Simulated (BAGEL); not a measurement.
# HF/6-31G(d) (density fitting with qzvpp-jkfit, spherical functions) run of C2H5N (N-methylmethanimine)

What is the vertical electron affinity of C2H5N (N-methylmethanimine) at HF/6-31G* (density fitting with qzvpp-jkfit, spherical functions)? 

The calculation is run with BAGEL 1.2.2.

23 further runs of the same task are left out: 2 that didn't finish, 21 set aside as unsound or not needed.

**The experiment to reproduce.**

NIST CCCBDB quotes, for the gas: dipole moment 1.53 D.

The results are compared with them further down.

## Step 1: The molecule

The species is C2H5N (8 atoms), meant as a singlet with charge 0. As SMILES, `C=NC`. The coordinates come from a PBE0-D4/def2-TZVP relaxation.

Bond lengths: C1–N2 1.257 Å, N2–C3 1.439 Å, C1–H4 1.100 Å, C1–H5 1.090 Å, C3–H6 1.100 Å, C3–H7 1.093 Å, C3–H8 1.093 Å. Angles: C1–N2–C3 117.9°, N2–C1–H4 123.2°, N2–C1–H5 119.4°, N2–C3–H6 113.7°, N2–C3–H7 109.0°, N2–C3–H8 109.1°, H4–C1–H5 117.3°, H6–C3–H7 109.1°, H6–C3–H8 109.1°, H7–C3–H8 106.7°.

## Step 2: A single-point energy at HF/6-31G(d) (density fitting with qzvpp-jkfit, spherical functions)

hf.json

```json
{ "bagel": [

{
  "title": "molecule",
  "basis": "6-31gs.json",
  "df_basis": "qzvpp-jkfit",
  "angstrom": true,
  "geometry": [
    { "atom": "C", "xyz": [   -0.710300,    0.748600,   -0.789300 ] },
    { "atom": "N", "xyz": [    0.446000,    0.313400,   -0.558400 ] },
    { "atom": "C", "xyz": [    0.623700,   -0.564000,    0.568100 ] },
    { "atom": "H", "xyz": [   -1.585200,    0.492200,   -0.173900 ] },
    { "atom": "H", "xyz": [   -0.872600,    1.413800,   -1.636900 ] },
    { "atom": "H", "xyz": [   -0.302900,   -0.759200,    1.127700 ] },
    { "atom": "H", "xyz": [    1.036200,   -1.514100,    0.218000 ] },
    { "atom": "H", "xyz": [    1.365100,   -0.130600,    1.244700 ] }
  ]
},
{
  "title": "hf"
},
{
  "title": "print",
  "file": "orbitals.molden",
  "orbitals": true
}

]}
```

The basis set 6-31G* is read from a file made from the Basis Set Exchange's data (not shown).

Started as:

```
$ BAGEL_NUM_THREADS=1 BAGEL hf.json > hf.out
```

What it wrote:

```text
* using 1 threads per process

  ===============================================================
  ===============================================================

  *** Geometry ***

  { "atom" : "C", "xyz" : [     -1.342272,      1.414649,     -1.491561 ] },
  { "atom" : "N", "xyz" : [      0.842818,      0.592240,     -1.055223 ] },
  { "atom" : "C", "xyz" : [      1.178622,     -1.065806,      1.073553 ] },
  { "atom" : "H", "xyz" : [     -2.995594,      0.930123,     -0.328623 ] },
  { "atom" : "H", "xyz" : [     -1.648975,      2.671695,     -3.093293 ] },
  { "atom" : "H", "xyz" : [     -0.572398,     -1.434680,      2.131044 ] },
  { "atom" : "H", "xyz" : [      1.958134,     -2.861234,      0.411960 ] },
  { "atom" : "H", "xyz" : [      2.579665,     -0.246798,      2.352142 ] },

  Number of auxiliary basis functions:      317

  Since a DF basis is specified, we compute 2- and 3-index integrals:
    o Being stored without compression. Storage requirement is 0.007 GB

  Number of basis functions:       52
  Number of electrons      :       24

    * METHOD: MOLECULE                             0.13

  *** RHF ***

  === Nuclear Repulsion ===
    72.5132543014

      * DIIS with orbital gradients will be used.

  === RHF iteration (6-31gs.json) ===
      0       -132.93361101          0.02509284           0.02
      1       -133.01799819          0.01518609           0.02
      2       -133.05790891          0.00295738           0.02
      3       -133.05993253          0.00068749           0.02
      4       -133.06006422          0.00020713           0.02
      5       -133.06009454          0.00007757           0.02
      6       -133.06009789          0.00002118           0.02
      7       -133.06009805          0.00000601           0.02
      8       -133.06009807          0.00000193           0.02
      9       -133.06009807          0.00000050           0.02
     10       -133.06009807          0.00000017           0.02
     11       -133.06009807          0.00000005           0.02
     12       -133.06009807          0.00000002           0.02
     13       -133.06009807          0.00000001           0.02
    * SCF iteration converged.

    * Permanent dipole moment:
           (    0.575708,     0.125194,    -0.344517) a.u.

    * METHOD: HF                                   0.32

    * METHOD: PRINT                                0.01

  ===============================================================
```

Run time: 0.79 s. Hardware: 1 thread of Intel Xeon Platinum 8259CL at 2.50GHz (Skylake/Cascade Lake), shared host.

## Step 3: The doublet anion at the same level

input.json

```json
{ "bagel": [

{
  "title": "molecule",
  "basis": "6-31gs.json",
  "df_basis": "qzvpp-jkfit",
  "angstrom": true,
  "geometry": [
    { "atom": "C", "xyz": [   -0.710300,    0.748600,   -0.789300 ] },
    { "atom": "N", "xyz": [    0.446000,    0.313400,   -0.558400 ] },
    { "atom": "C", "xyz": [    0.623700,   -0.564000,    0.568100 ] },
    { "atom": "H", "xyz": [   -1.585200,    0.492200,   -0.173900 ] },
    { "atom": "H", "xyz": [   -0.872600,    1.413800,   -1.636900 ] },
    { "atom": "H", "xyz": [   -0.302900,   -0.759200,    1.127700 ] },
    { "atom": "H", "xyz": [    1.036200,   -1.514100,    0.218000 ] },
    { "atom": "H", "xyz": [    1.365100,   -0.130600,    1.244700 ] }
  ]
},
{
  "title": "uhf",
  "charge": -1,
  "nopen": 1
},
{
  "title": "print",
  "file": "orbitals.molden",
  "orbitals": true
}

]}
```

The basis set 6-31G* is read from a file made from the Basis Set Exchange's data (not shown).

Started as:

```
$ BAGEL_NUM_THREADS=1 BAGEL input.json > input.out
```

What it wrote:

```text
* using 1 threads per process

  ===============================================================
  ===============================================================

  *** Geometry ***

  { "atom" : "C", "xyz" : [     -1.342272,      1.414649,     -1.491561 ] },
  { "atom" : "N", "xyz" : [      0.842818,      0.592240,     -1.055223 ] },
  { "atom" : "C", "xyz" : [      1.178622,     -1.065806,      1.073553 ] },
  { "atom" : "H", "xyz" : [     -2.995594,      0.930123,     -0.328623 ] },
  { "atom" : "H", "xyz" : [     -1.648975,      2.671695,     -3.093293 ] },
  { "atom" : "H", "xyz" : [     -0.572398,     -1.434680,      2.131044 ] },
  { "atom" : "H", "xyz" : [      1.958134,     -2.861234,      0.411960 ] },
  { "atom" : "H", "xyz" : [      2.579665,     -0.246798,      2.352142 ] },

  Number of auxiliary basis functions:      317

  Since a DF basis is specified, we compute 2- and 3-index integrals:
    o Being stored without compression. Storage requirement is 0.007 GB

  Number of basis functions:       52
  Number of electrons      :       24

    * METHOD: MOLECULE                             0.19

  *** Open-shell HF ***

  === Nuclear Repulsion ===
    72.5132543014

      * DIIS with orbital gradients will be used.

  === UHF iteration (6-31gs.json) ===
      0       -132.69905794          0.06367616           0.05
      1       -132.86405137          0.03590592           0.05
      2       -132.91129552          0.02206387           0.05
      3       -132.93616536          0.00173621           0.05
      4       -132.93657941          0.00065489           0.05
      5       -132.93668419          0.00026585           0.05
      6       -132.93673720          0.00014414           0.04
      7       -132.93675488          0.00007433           0.04
      8       -132.93675777          0.00002475           0.04
      9       -132.93675816          0.00000996           0.05
     10       -132.93675830          0.00000280           0.04
     11       -132.93675836          0.00000158           0.04
     12       -132.93675839          0.00000063           0.04
     13       -132.93675839          0.00000037           0.04
     14       -132.93675839          0.00000026           0.04
     15       -132.93675839          0.00000016           0.04
     16       -132.93675839          0.00000007           0.04
     17       -132.93675839          0.00000002           0.04
     18       -132.93675839          0.00000001           0.04
     19       -132.93675839          0.00000000           0.04
    * SCF iteration converged.

    * S^2 (UHF) is 0.7635

    * Permanent dipole moment:
           (   -0.081886,     0.636182,    -0.831695) a.u.

    * METHOD: UHF                                  0.99

    * METHOD: PRINT                                0.01

  ===============================================================
```

Run time: 1.5 s. Hardware: 1 thread of Intel Xeon Platinum 8259CL at 2.50GHz (Skylake/Cascade Lake), shared host.

## Step 4: Outcome

Level: HF/6-31G* (density fitting with qzvpp-jkfit, spherical functions).

| quantity | value |
| --- | --- |
| singlet C2H5N: total energy | -133.06010 Eh |
| singlet C2H5N: dipole moment | 1.73 D |
| singlet C2H5N: HOMO energy | -11.00 eV |
| singlet C2H5N: LUMO energy | 4.64 eV |
| singlet C2H5N: HOMO–LUMO gap | 15.64 eV |
| doublet anion: total energy | -132.93676 Eh |
| doublet anion: ⟨S²⟩ | 0.763 |
| vertical electron affinity (to the doublet anion) | -3.356 eV |

In words: The anion lies 3.36 eV (77 kcal/mol) above the neutral: the electron isn't bound at this level, and such a value depends on the basis. Without diffuse functions anions come out too high. Hartree–Fock misses the correlation that binds many anions. At HF/6-31G*: The measured dipole moment is 1.53 D (NIST CCCBDB); the computed value is 0.20 D (13 %) too high.
